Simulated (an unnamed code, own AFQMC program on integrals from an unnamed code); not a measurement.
# BH₄+ (triplet): quantum Monte Carlo beside coupled cluster, cc-pVDZ

How near does AFQMC come to the top of the ladder for BH₄+ (triplet)?

The runs use the unnamed code, Gaussian basis, and an in-house AFQMC program on its integrals; all values are calculated; cc-pVDZ, frozen cores.

Plan: Full CI; PBE (unrestricted); r2SCAN (unrestricted); PBE0 (unrestricted); B3LYP (unrestricted); wB97M-V (unrestricted); B2PLYP (unrestricted); CCSD(T) on ROHF; Full CI; Full CI (quintet); CCSDT(Q) on ROHF; Phaseless AFQMC, CISD trial on ROHF; Phaseless AFQMC, single-determinant trial on ROHF; Free-projection AFQMC, CISD trial on ROHF; CCSD(T) on UHF; Full CI; CCSDT(Q) on UHF; CCSD(T) on UHF; CCSD(T) on UHF; Phaseless AFQMC, CISD trial on UHF; Phaseless AFQMC, single-determinant trial on UHF; Free-projection AFQMC, CISD trial on UHF.

4 further runs of the same task are left out: 4 that didn't finish.

### Step 1. The system

The geometry is a PBE0/def2-TZVP stationary point (not a proven minimum).

5 atoms, charge 1, spin multiplicity 3.

Atoms are counted from 1 here; the program's logs count them from 0.

Bond lengths: B1–H2 1.256 Å, B1–H3 1.256 Å, B1–H4 1.256 Å, B1–H5 1.256 Å. Angles: H2–B1–H3 65.3°, H2–B1–H4 135.2°, H2–B1–H5 135.2°, H3–B1–H4 135.2°, H3–B1–H5 135.2°, H4–B1–H5 65.3°.

### Step 2. Full CI

File in.yaml:

```yaml
crystal:
  periodic: [false, false, false]
  atoms:
    - {symbol: B, position_ang: [0.000000, 0.000000, 0.000000]}
    - {symbol: H, position_ang: [0.472475, 0.486295, 1.057304]}
    - {symbol: H, position_ang: [-0.485791, -0.470884, 1.058245]}
    - {symbol: H, position_ang: [-0.471913, 0.471402, -1.064277]}
    - {symbol: H, position_ang: [0.485229, -0.486813, -1.051272]}
basis:
  gaussian: {orbitals: cc-pVDZ}
total_charge: 1
magnetization: {spin_polarized: false, initial_magnetization: 2}
correlation: {method: fci, electrons: outside_noble_gas}
```

Run with:

```
dft run in.yaml --threads 1 --pin off --events-out ev --progress --plain --max-ram 1843MiB
```

What it wrote:

```text
Functional definition: HF
  name "HF"
  cite "Fock, Z. Phys. 61, 126 (1930) doi:10.1007/BF01340294"
  parent pbe
  exchange = exact_x
  correlation = 0
632 factors; integrals over basis functions are off by at most 7.6e-8 eV
mean field evaluation 1: about -720.2520 eV, gradient 1.1e1 eV
mean field evaluation 2: about -720.2526 eV, gradient 1.1e1 eV
mean field evaluation 4: about -720.8156 eV, gradient 4.0e-1 eV
mean field evaluation 8: about -720.8167 eV, gradient 6.5e-7 eV
mean field -720.81665101 eV, -26.4895233374 hartree, gradient 6.7e-7 eV, S^2 2.000000; 0 other end points of the search recorded, 0 dependent functions left out
mean field evaluation 16: about -720.9697 eV, gradient 6.6e-4 eV
1 core orbitals not correlated: weight in the atoms' cores, before any rotation towards them, 1.000 or more for the frozen orbitals, at most 0.000 for the correlated occupied ones
reference -720.81665101 eV, -26.4895233374 hartree; 4, 2 occupied and 29, 31 virtual orbitals, 632 factors
state -724.02014396 eV, -26.6072495320 hartree
Total energy: -724.02014396 eV, -26.6072495320 hartree
```

Run time: 57 s. Hardware: 1 thread of Arm Neoverse V1, shared host; peak memory 0.79 GiB.

From the report: 7,441,080 determinants, symmetry A2.

### Step 3. PBE (unrestricted)

Edit in.yaml of step 2 so:

```diff
@@ -11,3 +11,4 @@
 total_charge: 1
-magnetization: {spin_polarized: false, initial_magnetization: 2}
-correlation: {method: fci, electrons: outside_noble_gas}
+magnetization: {spin_polarized: true, initial_magnetization: 2}
+hamiltonian: {xc: {name: PBE}}
+output: {orbitals: {seedname: orbitals}}
```

Launched as before.

What it wrote:

```text
Functional definition: PBE
  name "PBE"
  cite "Perdew, Burke & Ernzerhof, Phys. Rev. Lett. 77, 3865 (1996) doi:10.1103/PhysRevLett.77.3865"
  parent pbe
  parameter kappa = 0.804
  parameter beta = 0.06672455060314922
  exchange = pbe_x(kappa = kappa, mu = beta*pi^2/3)
  correlation = pbe_c(beta = beta)
386 factors; their error is unknown
mean field evaluation 1: about -723.4341 eV, gradient 1.7e1 eV
mean field evaluation 2: about -724.1381 eV, gradient 1.4e1 eV
mean field evaluation 4: about -725.5525 eV, gradient 7.2e-2 eV
mean field evaluation 8: about -725.5341 eV, gradient 1.3e-3 eV
mean field -725.53414869 eV, -26.6628881798 hartree, gradient 1.7e-5 eV, S^2 2.003224; 0 other end points of the search recorded, 0 dependent functions left out
reference -725.53417718 eV, -26.6628892267 hartree; 5, 3 occupied and 29, 31 virtual orbitals, 386 factors
Total energy: -725.53417718 eV, -26.6628892267 hartree
```

Wall time 1.1 s (1 thread of Arm Neoverse V1, shared host).

From the report: ⟨S²⟩ of the determinant 2.003 (pure triplet: 2.00).

### Step 4. r2SCAN (unrestricted)

Edit in.yaml of step 3 so:

```diff
@@ -12,3 +12,2 @@
 magnetization: {spin_polarized: true, initial_magnetization: 2}
-hamiltonian: {xc: {name: PBE}}
-output: {orbitals: {seedname: orbitals}}
+hamiltonian: {xc: {name: r2SCAN}}
```

The command is unchanged.

What it wrote:

```text
Functional definition: r2SCAN
  name "r2SCAN"
  cite "Furness, Kaplan, Ning, Perdew & Sun, J. Phys. Chem. Lett. 11, 8208 (2020) doi:10.1021/acs.jpclett.0c02405"
  cite "Furness, Kaplan, Ning, Perdew & Sun, J. Phys. Chem. Lett. 11, 9248 (2020) doi:10.1021/acs.jpclett.0c03077"
  parent r2scan
  parameter k0 = 0.174
  parameter k1 = 0.065
  parameter a1 = 4.9479
  exchange = r2scan_x(k0 = k0, k1 = k1, a1 = a1)
  correlation = r2scan_c
386 factors; their error is unknown
mean field evaluation 1: about -724.8791 eV, gradient 1.5e1 eV
mean field evaluation 2: about -725.7409 eV, gradient 9.9e0 eV
mean field evaluation 4: about -726.4344 eV, gradient 6.5e-2 eV
mean field evaluation 8: about -726.4141 eV, gradient 1.1e-3 eV
mean field -726.41410361 eV, -26.6952259266 hartree, gradient 4.4e-5 eV, S^2 2.006365; 0 other end points of the search recorded, 0 dependent functions left out
reference -726.41411291 eV, -26.6952262681 hartree; 5, 3 occupied and 29, 31 virtual orbitals, 386 factors
Total energy: -726.41411291 eV, -26.6952262681 hartree
```

It took 1.1 s on 1 thread of Arm Neoverse V1, shared host.

From the report: ⟨S²⟩ of the determinant 2.006 (pure triplet: 2.00).

### Step 5. PBE0 (unrestricted)

Edit in.yaml of step 4 so:

```diff
@@ -12,2 +12,3 @@
 magnetization: {spin_polarized: true, initial_magnetization: 2}
-hamiltonian: {xc: {name: r2SCAN}}
+hamiltonian: {xc: {name: PBE0}}
+output: {orbitals: {seedname: orbitals}}
```

The command is unchanged.

What it wrote:

```text
Functional definition: PBE0
  name "PBE0"
  cite "Adamo & Barone, J. Chem. Phys. 110, 6158 (1999) doi:10.1063/1.478522"
  cite "Perdew, Burke & Ernzerhof, Phys. Rev. Lett. 77, 3865 (1996) doi:10.1103/PhysRevLett.77.3865"
  parent pbe
  parameter a = 0.25
  parameter kappa = 0.804
  parameter beta = 0.06672455060314922
  exchange = (1 - a)*pbe_x(kappa = kappa, mu = beta*pi^2/3) + a*exact_x
  correlation = pbe_c(beta = beta)
386 factors; their error is unknown
mean field evaluation 1: about -724.6093 eV, gradient 1.3e1 eV
mean field evaluation 2: about -725.4355 eV, gradient 7.3e0 eV
mean field evaluation 4: about -725.8056 eV, gradient 4.1e-2 eV
mean field evaluation 8: about -725.7945 eV, gradient 9.1e-4 eV
mean field -725.79450927 eV, -26.6724562545 hartree, gradient 2.9e-5 eV, S^2 2.004277; 0 other end points of the search recorded, 0 dependent functions left out
reference -725.79453058 eV, -26.6724570378 hartree; 5, 3 occupied and 29, 31 virtual orbitals, 386 factors
Total energy: -725.79453058 eV, -26.6724570378 hartree
```

Wall time 0.51 s (1 thread of Arm Neoverse V1, shared host).

From the report: ⟨S²⟩ of the determinant 2.004 (pure triplet: 2.00).

### Step 6. B3LYP (unrestricted)

Edit in.yaml of step 5 so:

```diff
@@ -12,3 +12,2 @@
 magnetization: {spin_polarized: true, initial_magnetization: 2}
-hamiltonian: {xc: {name: PBE0}}
-output: {orbitals: {seedname: orbitals}}
+hamiltonian: {xc: {name: B3LYP}}
```

The command is unchanged.

What it wrote:

```text
Functional definition: B3LYP
  name "B3LYP"
  cite "Stephens, Devlin, Chabalowski & Frisch, J. Phys. Chem. 98, 11623 (1994) doi:10.1021/j100096a001"
  cite "Becke, Phys. Rev. A 38, 3098 (1988) doi:10.1103/PhysRevA.38.3098"
  cite "Lee, Yang & Parr, Phys. Rev. B 37, 785 (1988) doi:10.1103/PhysRevB.37.785"
  cite "Vosko, Wilk & Nusair, Can. J. Phys. 58, 1200 (1980) doi:10.1139/p80-159"
  parameter a0 = 0.2
  parameter ax = 0.72
  parameter ac = 0.81
  exchange = (1 - a0 - ax)*slater_x + ax*b88_x + a0*exact_x
  correlation = (1 - ac)*vwn_rpa_c + ac*lyp_c
386 factors; their error is unknown
mean field evaluation 1: about -725.6605 eV, gradient 1.4e1 eV
mean field evaluation 2: about -726.5568 eV, gradient 8.6e0 eV
mean field evaluation 4: about -727.0812 eV, gradient 4.2e-2 eV
mean field evaluation 8: about -727.0691 eV, gradient 8.3e-4 eV
mean field -727.06912993 eV, -26.7192976997 hartree, gradient 2.6e-5 eV, S^2 2.003210; 0 other end points of the search recorded, 0 dependent functions left out
reference -727.06930089 eV, -26.7193039824 hartree; 5, 3 occupied and 29, 31 virtual orbitals, 386 factors
Total energy: -727.06930089 eV, -26.7193039824 hartree
```

Wall time 0.51 s (1 thread of Arm Neoverse V1, shared host).

From the report: ⟨S²⟩ of the determinant 2.003 (pure triplet: 2.00).

### Step 7. wB97M-V (unrestricted)

Edit in.yaml of step 6 so:

```diff
@@ -12,2 +12,3 @@
 magnetization: {spin_polarized: true, initial_magnetization: 2}
-hamiltonian: {xc: {name: B3LYP}}
+hamiltonian: {xc: {name: wB97M-V}}
+output: {orbitals: {seedname: orbitals}}
```

The command is unchanged.

What it wrote, cut to the lines that bear on the results:

```text
Functional definition: wB97M-V
  name "wB97M-V"
  cite "Mardirossian & Head-Gordon, J. Chem. Phys. 144, 214110 (2016) doi:10.1063/1.4952647"
  cite "Becke, J. Chem. Phys. 107, 8554 (1997) doi:10.1063/1.475007"
  cite "Vydrov & Van Voorhis, J. Chem. Phys. 133, 244103 (2010) doi:10.1063/1.3521275"
  # Of w^i u^j: cxij and so on, Table III.
[...]
  gx(w, u) = 1 - cx + cx01*u + cx10*w
  gss(w, u) = css00 + css04*u^4 + css10*w + css20*w^2 + css43*w^4*u^3
  gos(w, u) = cos00 + cos10*w + (cos20 + cos21*u)*w^2 + (cos60 + cos61*u)*w^6
[...]
      + integral(e_c_pw_mod_opposite_spin*gos(b97_w_opposite, b97_u_opposite)) + vv10(b, c)
386 factors; their error is unknown
126 factors; integrals over basis functions are off by at most 4.4e-6 eV
[...]
mean field -725.78764522 eV, -26.6722040055 hartree, gradient 5.5e-5 eV, S^2 2.001423; 0 other end points of the search recorded, 0 dependent functions left out
reference -725.78767481 eV, -26.6722050928 hartree; 5, 3 occupied and 29, 31 virtual orbitals, 386 factors
Total energy: -725.78767481 eV, -26.6722050928 hartree
```

It took 2 s on 1 thread of Arm Neoverse V1, shared host.

From the report: ⟨S²⟩ of the determinant 2.001 (pure triplet: 2.00).

### Step 8. B2PLYP (unrestricted)

Edit in.yaml of step 7 so:

```diff
@@ -12,3 +12,3 @@
 magnetization: {spin_polarized: true, initial_magnetization: 2}
-hamiltonian: {xc: {name: wB97M-V}}
-output: {orbitals: {seedname: orbitals}}
+hamiltonian: {xc: {name: B2PLYP}}
+correlation: {electrons: outside_noble_gas}
```

The command is unchanged.

What it wrote, cut to the lines that bear on the results:

```text
Functional definition: B2PLYP
  name "B2PLYP"
  cite "Grimme, J. Chem. Phys. 124, 034108 (2006) doi:10.1063/1.2148954"
  cite "Becke, Phys. Rev. A 38, 3098 (1988) doi:10.1103/PhysRevA.38.3098"
  cite "Lee, Yang & Parr, Phys. Rev. B 37, 785 (1988) doi:10.1103/PhysRevB.37.785"
[...]
305 factors; integrals over basis functions are off by at most 1.7e-3 eV
[...]
mean field -724.82803840 eV, -26.6369391052 hartree, gradient 3.3e-6 eV, S^2 2.005621; 0 other end points of the search recorded, 0 dependent functions left out
1 core orbitals not correlated: weight in the atoms' cores, before any rotation towards them, 1.000 or more for the frozen orbitals, at most 0.000 for the correlated occupied ones
reference -724.82814660 eV, -26.6369430814 hartree; 4, 2 occupied and 29, 31 virtual orbitals, 305 factors
second order -2.87118882 eV of doubles, -0.00000000 eV of singles
Total energy: -725.60336758 eV, -26.6654319270 hartree
```

It took 0.6 s on 1 thread of Arm Neoverse V1, shared host.

From the report: ⟨S²⟩ of the determinant 2.006 (pure triplet: 2.00).

### Step 9. CCSD(T) on ROHF

Edit in.yaml of step 8 so:

```diff
@@ -11,4 +11,3 @@
 total_charge: 1
-magnetization: {spin_polarized: true, initial_magnetization: 2}
-hamiltonian: {xc: {name: B2PLYP}}
-correlation: {electrons: outside_noble_gas}
+magnetization: {spin_polarized: false, initial_magnetization: 2}
+correlation: {method: ccsd_t, electrons: outside_noble_gas, hamiltonian_folder: ham}
```

Launched as before.

What it wrote, cut to the lines that bear on the results:

```text
Functional definition: HF
  name "HF"
  cite "Fock, Z. Phys. 61, 126 (1930) doi:10.1007/BF01340294"
  parent pbe
[...]
305 factors; integrals over basis functions are off by at most 1.7e-3 eV
[...]
mean field -720.81664442 eV, -26.4895230952 hartree, gradient 6.7e-7 eV, S^2 2.000000; 0 other end points of the search recorded, 0 dependent functions left out
[...]
1 core orbitals not correlated: weight in the atoms' cores, before any rotation towards them, 1.000 or more for the frozen orbitals, at most 0.000 for the correlated occupied ones
reference -720.81664442 eV, -26.4895230952 hartree; 4, 2 occupied and 29, 31 virtual orbitals, 305 factors
second order -2.40650605 eV of doubles, -0.09933464 eV of singles
cycle   1  -2.97016889 eV  change   -4.6e-1 eV  update   4.5e-2
[...]
cycle   9  -3.12963908 eV  change   -3.6e-6 eV  update   1.4e-6
perturbative correction -0.05811002 eV, -0.0021355037 hartree
Total energy: -724.00439352 eV, -26.6066707139 hartree
```

It took 0.39 s on 1 thread of Arm Neoverse V1, shared host.

From the report: correlation -3.1877 eV; T1 0.017; largest double amplitude 0.03.

This run also writes the integrals to the folder ham.

### Step 10. Full CI

File in.yaml:

```yaml
hamiltonian:
  integrals:
    folder: ../ham
correlation: {method: fci}
```

Same command.

What it wrote:

```text
Functional definition: HF
  name "HF"
  cite "Fock, Z. Phys. 61, 126 (1930) doi:10.1007/BF01340294"
  parent pbe
  exchange = exact_x
  correlation = 0
reference -720.81664442 eV, -26.4895230952 hartree; 4, 2 occupied and 29, 31 virtual orbitals, 305 factors
state -724.02037773 eV, -26.6072581230 hartree
Total energy: -724.02037773 eV, -26.6072581230 hartree
```

Wall time 6.7 min (1 thread of Arm Neoverse V1, shared host); peak memory 0.76 GiB.

From the report: 5,405,800 determinants.

### Step 11. Full CI (quintet)

File in.yaml:

```yaml
crystal:
  periodic: [false, false, false]
  atoms:
    - {symbol: B, position_ang: [0.000000, 0.000000, 0.000000]}
    - {symbol: H, position_ang: [0.472475, 0.486295, 1.057304]}
    - {symbol: H, position_ang: [-0.485791, -0.470884, 1.058245]}
    - {symbol: H, position_ang: [-0.471913, 0.471402, -1.064277]}
    - {symbol: H, position_ang: [0.485229, -0.486813, -1.051272]}
basis:
  gaussian: {orbitals: cc-pVDZ}
total_charge: 1
magnetization: {spin_polarized: false, initial_magnetization: 4}
correlation: {method: fci, electrons: outside_noble_gas}
```

The command is unchanged.

What it wrote, cut to the lines that bear on the results:

```text
Functional definition: HF
  name "HF"
  cite "Fock, Z. Phys. 61, 126 (1930) doi:10.1007/BF01340294"
  parent pbe
[...]
628 factors; integrals over basis functions are off by at most 1.2e-7 eV
[...]
a density is far from that of the atoms, so the factors are made again for it
660 factors; integrals over basis functions are off by at most 1.0e-7 eV
[...]
mean field -708.79240243 eV, -26.0476403524 hartree, gradient 2.5e-6 eV, S^2 6.000000; 15 other end points of the search recorded, 0 dependent functions left out
[...]
determinant -708.69077408 eV, -26.0439055796 hartree, with singles and doubles -711.26696615 eV, -26.1385788918 hartree
determinant -708.66437996 eV, -26.0429356137 hartree, with singles and doubles -711.44459176 eV, -26.1451065128 hartree
determinant -708.69077408 eV, -26.0439055796 hartree, with singles and doubles -711.33002895 eV, -26.1408964069 hartree
determinant -708.66437996 eV, -26.0429356137 hartree, with singles and doubles -711.55674341 eV, -26.1492280097 hartree
1 core orbitals not correlated: weight in the atoms' cores, before any rotation towards them, 1.000 or more for the frozen orbitals, at most 0.000 for the correlated occupied ones
reference -708.69077408 eV, -26.0439055796 hartree; 5, 1 occupied and 28, 32 virtual orbitals, 660 factors
state -711.80121507 eV, -26.1582121776 hartree
1 core orbitals not correlated: weight in the atoms' cores, before any rotation towards them, 1.000 or more for the frozen orbitals, at most 0.000 for the correlated occupied ones
state -711.80365786 eV, -26.1583019486 hartree
Total energy: -711.80365786 eV, -26.1583019486 hartree
```

Run time: 4.2 min. Hardware: 1 thread of Arm Neoverse V1, shared host; peak memory 0.46 GiB.

From the report: 1,962,166 determinants, symmetry A2.

### Step 12. CCSDT(Q) on ROHF

Edit in.yaml of step 11 so:

```diff
@@ -11,3 +11,3 @@
 total_charge: 1
-magnetization: {spin_polarized: false, initial_magnetization: 4}
-correlation: {method: fci, electrons: outside_noble_gas}
+magnetization: {spin_polarized: false, initial_magnetization: 2}
+correlation: {method: ccsdt_q, electrons: outside_noble_gas}
```

Same command.

What it wrote:

```text
Functional definition: HF
  name "HF"
  cite "Fock, Z. Phys. 61, 126 (1930) doi:10.1007/BF01340294"
  parent pbe
  exchange = exact_x
  correlation = 0
632 factors; integrals over basis functions are off by at most 7.6e-8 eV
mean field evaluation 1: about -720.2520 eV, gradient 1.1e1 eV
mean field evaluation 2: about -720.2526 eV, gradient 1.1e1 eV
mean field evaluation 4: about -720.8156 eV, gradient 4.0e-1 eV
mean field evaluation 8: about -720.8167 eV, gradient 6.5e-7 eV
mean field -720.81665101 eV, -26.4895233374 hartree, gradient 6.7e-7 eV, S^2 2.000000; 0 other end points of the search recorded, 0 dependent functions left out
mean field evaluation 16: about -720.3192 eV, gradient 8.8e0 eV
1 core orbitals not correlated: weight in the atoms' cores, before any rotation towards them, 1.000 or more for the frozen orbitals, at most 0.000 for the correlated occupied ones
reference -720.81665101 eV, -26.4895233374 hartree; 4, 2 occupied and 29, 31 virtual orbitals, 632 factors
second order -2.40651324 eV of doubles, -0.09933497 eV of singles
cycle   1  -2.97015882 eV  change   -4.6e-1 eV  update   4.8e-2
cycle   2  -3.19118762 eV  change   -2.2e-1 eV  update   1.9e-2
cycle   3  -3.20089312 eV  change   -9.7e-3 eV  update   5.2e-3
cycle   4  -3.20350623 eV  change   -2.6e-3 eV  update   1.8e-3
cycle   5  -3.20231121 eV  change    1.2e-3 eV  update   6.0e-4
cycle   6  -3.20230324 eV  change    8.0e-6 eV  update   1.7e-4
cycle   7  -3.20242973 eV  change   -1.3e-4 eV  update   6.2e-5
cycle   8  -3.20242456 eV  change    5.2e-6 eV  update   2.2e-5
cycle   9  -3.20241597 eV  change    8.6e-6 eV  update   6.3e-6
cycle  10  -3.20241939 eV  change   -3.4e-6 eV  update   1.9e-6
cycle  11  -3.20242009 eV  change   -7.0e-7 eV  update   5.8e-7
perturbative correction -0.00106840 eV, -0.0000392631 hartree
Total energy: -724.02013950 eV, -26.6072493680 hartree
```

Wall time 3.4 s (1 thread of Arm Neoverse V1, shared host).

From the report: correlation -3.2035 eV; T1 0.017; largest double amplitude 0.04.

### Step 13. Phaseless AFQMC, CISD trial on ROHF

It reads the integrals that the CCSD(T) run on this determinant wrote.

Run with:

```
afqmc ham --method phaseless --trial cisd --walkers 60 --populations 1 --least-time 40 --time-step 0.005 --steps-per-block 50 --equilibration-blocks 28 --max-blocks 300 --target-error 0.00029 --factor-cut 1e-05 --start spin_pure --seed 46 --release-times 0.24,0.51,0.99,1.62,2.4 --release-step 0.03 --release-every 4 --taylor-order 6
```

What it wrote:

```text
orbitals 33  electrons 4 2  factors 259 of 305
reference energy -26.48952310 Eh
CCSD correlation -0.11501201 Eh in 8 cycles, weight of the determinant in the CISD state 0.9401
energy of the start -26.604535 Eh
 block  time / (1/Eh)  mean weight  energy / Eh
     1     0.250  0.9993  -26.604184
     2     0.500  1.0009  -26.604530
     3     0.750  1.0006  -26.604855
     4     1.000  0.9991  -26.605836
     5     1.250  1.0002  -26.605659
     6     1.500  1.0008  -26.606070
     7     1.750  0.9993  -26.605700
     8     2.000  0.9982  -26.606338
     9     2.250  0.9996  -26.606036
    10     2.500  1.0006  -26.606610
    13     3.250  0.9991  -26.605730
    17     4.250  1.0004  -26.606895
    21     5.250  1.0000  -26.608020
    25     6.250  0.9995  -26.607736
    29     7.250  1.0013  -26.606010
    33     8.250  1.0032  -26.607467
    37     9.250  0.9992  -26.607141
    41    10.250  1.0001  -26.607221
    45    11.250  0.9972  -26.605784
    49    12.250  0.9995  -26.606505
    53    13.250  0.9992  -26.607999
    57    14.250  1.0001  -26.608689
    61    15.250  1.0003  -26.606065
    65    16.250  1.0009  -26.607244
    69    17.250  0.9998  -26.606998
    73    18.250  0.9985  -26.607435
    77    19.250  1.0005  -26.606298
    81    20.250  1.0013  -26.606975
    85    21.250  0.9997  -26.606727
    89    22.250  1.0002  -26.606746
    93    23.250  0.9989  -26.606617
    97    24.250  0.9998  -26.606589
   101    25.250  0.9994  -26.608195
   105    26.250  0.9998  -26.606802
   109    27.250  0.9991  -26.606579
   113    28.250  0.9988  -26.606572
   117    29.250  0.9998  -26.607689
   121    30.250  0.9999  -26.606735
   125    31.250  1.0000  -26.606808
   129    32.250  1.0001  -26.607684
   133    33.250  1.0004  -26.608195
   137    34.250  1.0009  -26.610215
   141    35.250  1.0015  -26.609343
   145    36.250  0.9986  -26.605535
   149    37.250  1.0015  -26.606316
   153    38.250  0.9978  -26.606263
   157    39.250  0.9986  -26.606202
   161    40.250  0.9996  -26.606651
   165    41.250  0.9988  -26.607884
   169    42.250  0.9997  -26.607689
   173    43.250  1.0000  -26.605901
   177    44.250  0.9971  -26.606289
   181    45.250  1.0005  -26.608097
   185    46.250  1.0010  -26.606305
blocks merged  error / Eh  count
     1  0.000074  160
     2  0.000081  80
     4  0.000101  40
     8  0.000129  20
    16  0.000130  10
released: time / (1/Eh)  energy / Eh  error  mean overlap
  0.24  -26.607067  0.000139  1.0002
  0.51  -26.607122  0.000104  1.0095
  0.99  -26.607289  0.000129  0.9981
  1.62  -26.607455  0.000166  0.9787
  2.40  -26.607401  0.000151  0.9624
energy -26.607098 +/- 0.000129 Eh
```

Energy -724.0160 ± 0.0035 eV. The run doesn't count as converged. Caveats: constraint bias not in the error; error not settled.

(Continued in part 2 of 2.)
